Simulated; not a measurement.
# BH₃Cl (doublet): HSE06, B2PLYP, RPA-PBE over a scan of the distance B1–H4 along a hydrogen transfer, cc-pVDZ

Aim: run BH₃Cl (doublet) with these functionals over a scan of the distance B1–H4 along a hydrogen transfer, and hold them against the top wave-function level at the same points.

Computed with an electronic-structure code, Gaussian basis. Level: cc-pVDZ, all electrons in the functionals, frozen cores in the correlation of double hybrids and RPA.

To be run: HSE06, B2PLYP, RPA-PBE, at 1.110 Å; 1.194 Å; 1.299 Å; 1.404 Å; 1.510 Å; 1.615 Å; 1.721 Å; 1.826 Å; 1.932 Å.

7 further runs of the same task are left out: 1 for a known fault of the program, 6 that didn't finish.

## (1) The geometry

The geometry derives from fragments relaxed apart (PBE0/def2-TZVP) and kept rigid, so it is no stationary point. A hydrogen atom is moved between rigid fragments.

5 atoms, charge 0, spin multiplicity 2.

Atoms are counted from 1 here; the program's logs count them from 0.

Bond lengths: B1–H2 1.193 Å, B1–H3 1.193 Å, B1–H4 1.193 Å. Angles: H2–B1–H3 120.0°, H2–B1–H4 120.0°, H3–B1–H4 120.0°.

No dispersion term is added. HSE06 is the plane-wave form.

The geometry shown and the zero of energy belong to the point 1.194 Å. The yardstick, UCCSDT(Q), and other wave-function levels (R restricted, U unrestricted, valence and pair active spaces) come from earlier runs.

## (2) HSE06, 1.110 Å

in.yaml reads:

```yaml
crystal:
  periodic: [false, false, false]
  atoms:
    - {symbol: B, position_ang: [-2.359054, 0.000000, 0.000000]}
    - {symbol: H, position_ang: [-2.955787, 1.033571, 0.000000]}
    - {symbol: H, position_ang: [-2.955787, -1.033571, 0.000000]}
    - {symbol: H, position_ang: [-1.249054, 0.000000, 0.000000]}
    - {symbol: Cl, position_ang: [0.922946, 0.000000, 0.000000]}
basis:
  gaussian: {orbitals: cc-pVDZ}
magnetization: {spin_polarized: true, initial_magnetization: 1}
hamiltonian: {xc: {name: HSE06}}
```

Launch:

```bash
dft run in.yaml --threads 1 --pin off --events-out ev --progress --plain --max-ram 2393MiB
```

The program printed (excerpt; [...] marks lines left out):

```text
Functional definition: HSE06
  name "HSE06"
  cite "Heyd, Scuseria & Ernzerhof, J. Chem. Phys. 118, 8207 (2003) doi:10.1063/1.1564060"
  cite "Krukau, Vydrov, Izmaylov & Scuseria, J. Chem. Phys. 125, 224106 (2006) doi:10.1063/1.2404663"
  cite "Heyd & Scuseria, J. Chem. Phys. 120, 7274 (2004) doi:10.1063/1.1668634"
  cite "Ernzerhof & Perdew, J. Chem. Phys. 109, 3313 (1998) doi:10.1063/1.476928"
  cite "Perdew, Burke & Ernzerhof, Phys. Rev. Lett. 77, 3865 (1996) doi:10.1103/PhysRevLett.77.3865"
  parent pbe
[...]
  # The whole range is PBE's own exchange, as in plane waves. The composition of these papers is wPBEh.
[...]
453 factors; integrals over basis functions are off by at most 1.1e-3 eV
42 factors; integrals over basis functions are off by at most 2.0e-6 eV
[...]
mean field -13239.26198374 eV, -486.5339040082 hartree, gradient 1.4e-5 eV, S^2 0.752747; 2 other end points of the search recorded, 0 dependent functions left out
reference -13239.26201199 eV, -486.5339050467 hartree; 13, 12 occupied and 34, 35 virtual orbitals, 453 factors
Total energy: -13239.26201199 eV, -486.5339050467 hartree
```

Run time: 2 s. Hardware: 1 thread of Arm Neoverse V2, shared host.

From the report: ⟨S²⟩ of the determinant 0.753 (pure doublet: 0.75).

## (3) HSE06, 1.194 Å

in.yaml reads:

```yaml
crystal:
  periodic: [false, false, false]
  atoms:
    - {symbol: B, position_ang: [-2.360761, 0.000000, 0.000000]}
    - {symbol: H, position_ang: [-2.957494, 1.033571, 0.000000]}
    - {symbol: H, position_ang: [-2.957494, -1.033571, 0.000000]}
    - {symbol: H, position_ang: [-1.167295, 0.000000, 0.000000]}
    - {symbol: Cl, position_ang: [0.921239, 0.000000, 0.000000]}
basis:
  gaussian: {orbitals: cc-pVDZ}
magnetization: {spin_polarized: true, initial_magnetization: 1}
hamiltonian: {xc: {name: HSE06}}
```

The command is unchanged.

The program printed (excerpt; [...] marks lines left out):

```text
Functional definition: HSE06
  name "HSE06"
  cite "Heyd, Scuseria & Ernzerhof, J. Chem. Phys. 118, 8207 (2003) doi:10.1063/1.1564060"
  cite "Krukau, Vydrov, Izmaylov & Scuseria, J. Chem. Phys. 125, 224106 (2006) doi:10.1063/1.2404663"
  cite "Heyd & Scuseria, J. Chem. Phys. 120, 7274 (2004) doi:10.1063/1.1668634"
  cite "Ernzerhof & Perdew, J. Chem. Phys. 109, 3313 (1998) doi:10.1063/1.476928"
[...]
453 factors; integrals over basis functions are off by at most 1.2e-3 eV
42 factors; integrals over basis functions are off by at most 2.0e-6 eV
[...]
mean field -13239.44128568 eV, -486.5404932331 hartree, gradient 1.6e-5 eV, S^2 0.753167; 2 other end points of the search recorded, 0 dependent functions left out
reference -13239.44131381 eV, -486.5404942670 hartree; 13, 12 occupied and 34, 35 virtual orbitals, 453 factors
Total energy: -13239.44131381 eV, -486.5404942670 hartree
```

Wall time 2.1 s (1 thread of Arm Neoverse V2, shared host).

From the report: ⟨S²⟩ of the determinant 0.753 (pure doublet: 0.75).

## (4) HSE06, 1.299 Å

in.yaml reads:

```yaml
crystal:
  periodic: [false, false, false]
  atoms:
    - {symbol: B, position_ang: [-2.362919, 0.000000, 0.000000]}
    - {symbol: H, position_ang: [-2.959652, 1.033571, 0.000000]}
    - {symbol: H, position_ang: [-2.959652, -1.033571, 0.000000]}
    - {symbol: H, position_ang: [-1.063919, 0.000000, 0.000000]}
    - {symbol: Cl, position_ang: [0.919081, 0.000000, 0.000000]}
basis:
  gaussian: {orbitals: cc-pVDZ}
magnetization: {spin_polarized: true, initial_magnetization: 1}
hamiltonian: {xc: {name: HSE06}}
```

Launched as before.

The program printed (excerpt; [...] marks lines left out):

```text
Functional definition: HSE06
  name "HSE06"
  cite "Heyd, Scuseria & Ernzerhof, J. Chem. Phys. 118, 8207 (2003) doi:10.1063/1.1564060"
  cite "Krukau, Vydrov, Izmaylov & Scuseria, J. Chem. Phys. 125, 224106 (2006) doi:10.1063/1.2404663"
  cite "Heyd & Scuseria, J. Chem. Phys. 120, 7274 (2004) doi:10.1063/1.1668634"
  cite "Ernzerhof & Perdew, J. Chem. Phys. 109, 3313 (1998) doi:10.1063/1.476928"
[...]
453 factors; integrals over basis functions are off by at most 1.5e-3 eV
42 factors; integrals over basis functions are off by at most 2.0e-6 eV
[...]
mean field -13239.45331165 eV, -486.5409351795 hartree, gradient 2.2e-5 eV, S^2 0.754164; 1 other end points of the search recorded, 0 dependent functions left out
reference -13239.45333965 eV, -486.5409362082 hartree; 13, 12 occupied and 34, 35 virtual orbitals, 453 factors
Total energy: -13239.45333965 eV, -486.5409362082 hartree
```

Wall time 1.6 s (1 thread of Arm Neoverse V2, shared host).

From the report: ⟨S²⟩ of the determinant 0.754 (pure doublet: 0.75).

From 1.194 Å: -1.2 kJ/mol.

## (5) HSE06, 1.404 Å

in.yaml reads:

```yaml
crystal:
  periodic: [false, false, false]
  atoms:
    - {symbol: B, position_ang: [-2.365066, 0.000000, 0.000000]}
    - {symbol: H, position_ang: [-2.961799, 1.033571, 0.000000]}
    - {symbol: H, position_ang: [-2.961799, -1.033571, 0.000000]}
    - {symbol: H, position_ang: [-0.961066, 0.000000, 0.000000]}
    - {symbol: Cl, position_ang: [0.916934, 0.000000, 0.000000]}
basis:
  gaussian: {orbitals: cc-pVDZ}
magnetization: {spin_polarized: true, initial_magnetization: 1}
hamiltonian: {xc: {name: HSE06}}
```

Same command.

The program printed (excerpt; [...] marks lines left out):

```text
Functional definition: HSE06
  name "HSE06"
  cite "Heyd, Scuseria & Ernzerhof, J. Chem. Phys. 118, 8207 (2003) doi:10.1063/1.1564060"
  cite "Krukau, Vydrov, Izmaylov & Scuseria, J. Chem. Phys. 125, 224106 (2006) doi:10.1063/1.2404663"
  cite "Heyd & Scuseria, J. Chem. Phys. 120, 7274 (2004) doi:10.1063/1.1668634"
  cite "Ernzerhof & Perdew, J. Chem. Phys. 109, 3313 (1998) doi:10.1063/1.476928"
[...]
455 factors; integrals over basis functions are off by at most 1.7e-3 eV
42 factors; integrals over basis functions are off by at most 2.0e-6 eV
[...]
mean field -13239.35017861 eV, -486.5371451102 hartree, gradient 2.1e-5 eV, S^2 0.755848; 1 other end points of the search recorded, 0 dependent functions left out
reference -13239.35020653 eV, -486.5371461362 hartree; 13, 12 occupied and 34, 35 virtual orbitals, 455 factors
Total energy: -13239.35020653 eV, -486.5371461362 hartree
```

It took 1.5 s on 1 thread of Arm Neoverse V2, shared host.

From the report: ⟨S²⟩ of the determinant 0.756 (pure doublet: 0.75).

From 1.194 Å: +8.8 kJ/mol.

## (6) HSE06, 1.510 Å

in.yaml reads:

```yaml
crystal:
  periodic: [false, false, false]
  atoms:
    - {symbol: B, position_ang: [-2.367234, 0.000000, 0.000000]}
    - {symbol: H, position_ang: [-2.963967, 1.033571, 0.000000]}
    - {symbol: H, position_ang: [-2.963967, -1.033571, 0.000000]}
    - {symbol: H, position_ang: [-0.857234, 0.000000, 0.000000]}
    - {symbol: Cl, position_ang: [0.914766, 0.000000, 0.000000]}
basis:
  gaussian: {orbitals: cc-pVDZ}
magnetization: {spin_polarized: true, initial_magnetization: 1}
hamiltonian: {xc: {name: HSE06}}
```

Launched as before.

The program printed (excerpt; [...] marks lines left out):

```text
Functional definition: HSE06
  name "HSE06"
  cite "Heyd, Scuseria & Ernzerhof, J. Chem. Phys. 118, 8207 (2003) doi:10.1063/1.1564060"
  cite "Krukau, Vydrov, Izmaylov & Scuseria, J. Chem. Phys. 125, 224106 (2006) doi:10.1063/1.2404663"
  cite "Heyd & Scuseria, J. Chem. Phys. 120, 7274 (2004) doi:10.1063/1.1668634"
  cite "Ernzerhof & Perdew, J. Chem. Phys. 109, 3313 (1998) doi:10.1063/1.476928"
[...]
456 factors; integrals over basis functions are off by at most 1.7e-3 eV
43 factors; integrals over basis functions are off by at most 2.0e-6 eV
[...]
mean field -13239.22859822 eV, -486.5326771131 hartree, gradient 2.6e-5 eV, S^2 0.757890; 1 other end points of the search recorded, 0 dependent functions left out
reference -13239.22862620 eV, -486.5326781413 hartree; 13, 12 occupied and 34, 35 virtual orbitals, 456 factors
Total energy: -13239.22862620 eV, -486.5326781413 hartree
```

Run time: 1.4 s. Hardware: 1 thread of Arm Neoverse V2, shared host.

From the report: ⟨S²⟩ of the determinant 0.758 (pure doublet: 0.75).

From 1.194 Å: +20.5 kJ/mol.

## (7) HSE06, 1.615 Å

in.yaml reads:

```yaml
crystal:
  periodic: [false, false, false]
  atoms:
    - {symbol: B, position_ang: [-2.369381, 0.000000, 0.000000]}
    - {symbol: H, position_ang: [-2.966114, 1.033571, 0.000000]}
    - {symbol: H, position_ang: [-2.966114, -1.033571, 0.000000]}
    - {symbol: H, position_ang: [-0.754381, 0.000000, 0.000000]}
    - {symbol: Cl, position_ang: [0.912619, 0.000000, 0.000000]}
basis:
  gaussian: {orbitals: cc-pVDZ}
magnetization: {spin_polarized: true, initial_magnetization: 1}
hamiltonian: {xc: {name: HSE06}}
```

The command is unchanged.

The program printed (excerpt; [...] marks lines left out):

```text
Functional definition: HSE06
  name "HSE06"
  cite "Heyd, Scuseria & Ernzerhof, J. Chem. Phys. 118, 8207 (2003) doi:10.1063/1.1564060"
  cite "Krukau, Vydrov, Izmaylov & Scuseria, J. Chem. Phys. 125, 224106 (2006) doi:10.1063/1.2404663"
  cite "Heyd & Scuseria, J. Chem. Phys. 120, 7274 (2004) doi:10.1063/1.1668634"
  cite "Ernzerhof & Perdew, J. Chem. Phys. 109, 3313 (1998) doi:10.1063/1.476928"
[...]
458 factors; integrals over basis functions are off by at most 1.4e-3 eV
43 factors; integrals over basis functions are off by at most 2.0e-6 eV
[...]
mean field -13239.16214250 eV, -486.5302349103 hartree, gradient 2.4e-5 eV, S^2 0.758707; 0 other end points of the search recorded, 0 dependent functions left out
reference -13239.16217069 eV, -486.5302359466 hartree; 13, 12 occupied and 34, 35 virtual orbitals, 458 factors
Total energy: -13239.16217069 eV, -486.5302359466 hartree
```

It took 1.4 s on 1 thread of Arm Neoverse V2, shared host.

From the report: ⟨S²⟩ of the determinant 0.759 (pure doublet: 0.75).

From 1.194 Å: +26.9 kJ/mol.

## (8) HSE06, 1.721 Å

in.yaml reads:

```yaml
crystal:
  periodic: [false, false, false]
  atoms:
    - {symbol: B, position_ang: [-2.371549, 0.000000, 0.000000]}
    - {symbol: H, position_ang: [-2.968282, 1.033571, 0.000000]}
    - {symbol: H, position_ang: [-2.968282, -1.033571, 0.000000]}
    - {symbol: H, position_ang: [-0.650549, 0.000000, 0.000000]}
    - {symbol: Cl, position_ang: [0.910451, 0.000000, 0.000000]}
basis:
  gaussian: {orbitals: cc-pVDZ}
magnetization: {spin_polarized: true, initial_magnetization: 1}
hamiltonian: {xc: {name: HSE06}}
```

The command is unchanged.

The program printed (excerpt; [...] marks lines left out):

```text
Functional definition: HSE06
  name "HSE06"
  cite "Heyd, Scuseria & Ernzerhof, J. Chem. Phys. 118, 8207 (2003) doi:10.1063/1.1564060"
  cite "Krukau, Vydrov, Izmaylov & Scuseria, J. Chem. Phys. 125, 224106 (2006) doi:10.1063/1.2404663"
  cite "Heyd & Scuseria, J. Chem. Phys. 120, 7274 (2004) doi:10.1063/1.1668634"
  cite "Ernzerhof & Perdew, J. Chem. Phys. 109, 3313 (1998) doi:10.1063/1.476928"
[...]
458 factors; integrals over basis functions are off by at most 1.5e-3 eV
43 factors; integrals over basis functions are off by at most 2.0e-6 eV
[...]
mean field -13239.18336385 eV, -486.5310147808 hartree, gradient 1.9e-5 eV, S^2 0.757077; 0 other end points of the search recorded, 0 dependent functions left out
reference -13239.18339239 eV, -486.5310158295 hartree; 13, 12 occupied and 34, 35 virtual orbitals, 458 factors
Total energy: -13239.18339239 eV, -486.5310158295 hartree
```

It took 1.4 s on 1 thread of Arm Neoverse V2, shared host.

From the report: ⟨S²⟩ of the determinant 0.757 (pure doublet: 0.75).

From 1.194 Å: +24.9 kJ/mol.

## (9) HSE06, 1.826 Å

in.yaml reads:

```yaml
crystal:
  periodic: [false, false, false]
  atoms:
    - {symbol: B, position_ang: [-2.373696, 0.000000, 0.000000]}
    - {symbol: H, position_ang: [-2.970429, 1.033571, 0.000000]}
    - {symbol: H, position_ang: [-2.970429, -1.033571, 0.000000]}
    - {symbol: H, position_ang: [-0.547696, 0.000000, 0.000000]}
    - {symbol: Cl, position_ang: [0.908304, 0.000000, 0.000000]}
basis:
  gaussian: {orbitals: cc-pVDZ}
magnetization: {spin_polarized: true, initial_magnetization: 1}
hamiltonian: {xc: {name: HSE06}}
```

The command is unchanged.

The program printed (excerpt; [...] marks lines left out):

```text
Functional definition: HSE06
  name "HSE06"
  cite "Heyd, Scuseria & Ernzerhof, J. Chem. Phys. 118, 8207 (2003) doi:10.1063/1.1564060"
  cite "Krukau, Vydrov, Izmaylov & Scuseria, J. Chem. Phys. 125, 224106 (2006) doi:10.1063/1.2404663"
  cite "Heyd & Scuseria, J. Chem. Phys. 120, 7274 (2004) doi:10.1063/1.1668634"
  cite "Ernzerhof & Perdew, J. Chem. Phys. 109, 3313 (1998) doi:10.1063/1.476928"
[...]
456 factors; integrals over basis functions are off by at most 1.9e-3 eV
43 factors; integrals over basis functions are off by at most 2.0e-6 eV
[...]
mean field -13239.26626484 eV, -486.5340613357 hartree, gradient 7.7e-5 eV, S^2 0.754493; 0 other end points of the search recorded, 0 dependent functions left out
reference -13239.26629372 eV, -486.5340623974 hartree; 13, 12 occupied and 34, 35 virtual orbitals, 456 factors
Total energy: -13239.26629372 eV, -486.5340623974 hartree
```

Wall time 1.3 s (1 thread of Arm Neoverse V2, shared host).

From the report: ⟨S²⟩ of the determinant 0.754 (pure doublet: 0.75).

From 1.194 Å: +16.9 kJ/mol.

## (10) HSE06, 1.932 Å

in.yaml reads:

```yaml
crystal:
  periodic: [false, false, false]
  atoms:
    - {symbol: B, position_ang: [-2.375864, 0.000000, 0.000000]}
    - {symbol: H, position_ang: [-2.972597, 1.033571, 0.000000]}
    - {symbol: H, position_ang: [-2.972597, -1.033571, 0.000000]}
    - {symbol: H, position_ang: [-0.443864, 0.000000, 0.000000]}
    - {symbol: Cl, position_ang: [0.906136, 0.000000, 0.000000]}
basis:
  gaussian: {orbitals: cc-pVDZ}
magnetization: {spin_polarized: true, initial_magnetization: 1}
hamiltonian: {xc: {name: HSE06}}
```

Same command.

The program printed (excerpt; [...] marks lines left out):

```text
Functional definition: HSE06
  name "HSE06"
  cite "Heyd, Scuseria & Ernzerhof, J. Chem. Phys. 118, 8207 (2003) doi:10.1063/1.1564060"
  cite "Krukau, Vydrov, Izmaylov & Scuseria, J. Chem. Phys. 125, 224106 (2006) doi:10.1063/1.2404663"
  cite "Heyd & Scuseria, J. Chem. Phys. 120, 7274 (2004) doi:10.1063/1.1668634"
  cite "Ernzerhof & Perdew, J. Chem. Phys. 109, 3313 (1998) doi:10.1063/1.476928"
[...]
459 factors; integrals over basis functions are off by at most 1.8e-3 eV
43 factors; integrals over basis functions are off by at most 2.0e-6 eV
[...]
mean field -13239.32206859 eV, -486.5361120859 hartree, gradient 6.1e-5 eV, S^2 0.752724; 0 other end points of the search recorded, 0 dependent functions left out
reference -13239.32209778 eV, -486.5361131586 hartree; 13, 12 occupied and 34, 35 virtual orbitals, 459 factors
Total energy: -13239.32209778 eV, -486.5361131586 hartree
```

Wall time 1.4 s (1 thread of Arm Neoverse V2, shared host).

From the report: ⟨S²⟩ of the determinant 0.753 (pure doublet: 0.75).

From 1.194 Å: +11.5 kJ/mol.

(Part 1 of 3 ends here.)
